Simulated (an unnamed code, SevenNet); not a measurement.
## Rock-salt SrO: properties by level of theory

Reference values: lattice constant a 5.16 Å (measured, 300 K, no zero-point or thermal correction; as tabulated in Santana et al. (2016), arXiv:1608.06321); bulk modulus 91 GPa (measured, 300 K, not corrected to a static lattice; as tabulated in Santana et al. (2016), arXiv:1608.06321).

```json
[
 {"level (code)": "SevenNet-0", "lattice constant a (Å)": "5.208", "bulk modulus (GPa)": "83.1"},
 {"level (code)": "PBEsol (unnamed code)", "lattice constant a (Å)": "5.122", "bulk modulus (GPa)": "93.9"},
 {"level (code)": "revPBE (unnamed code)", "lattice constant a (Å)": "5.241", "bulk modulus (GPa)": "77.8"},
 {"level (code)": "rVV10 (unnamed code)", "lattice constant a (Å)": "5.192", "bulk modulus (GPa)": "89.9"},
 {"level (code)": "Hartree–Fock (unnamed code)", "lattice constant a (Å)": "5.222", "bulk modulus (GPa)": "92.6"}
]
```

Differences from the reference values (errors of the level alone only where the reference is corrected to a static lattice):

| level | lattice constant a (%) | bulk modulus (%) |
|---|---|---|
| SevenNet-0 | +0.93 | -8.7 |
| PBEsol | -0.74 | +3.2 |
| revPBE | +1.57 | -14.5 |
| rVV10 | +0.62 | -1.2 |
| Hartree–Fock | +1.20 | +1.8 |

Nearest: lattice constant a, not ranked (reference at room or unstated temperature); bulk modulus, not ranked (reference at room or unstated temperature).

Machine-learned potentials (SevenNet-0) are trained on DFT data: a solid inside that data is no test of them.

The unnamed code's density-functional and Hartree–Fock values are scalar-relativistic unless marked +SOC, with PAW data made under PBE.

Differences are worked out from the printed values.

Computed values are for the static lattice.

The unnamed code is a first-principles code.
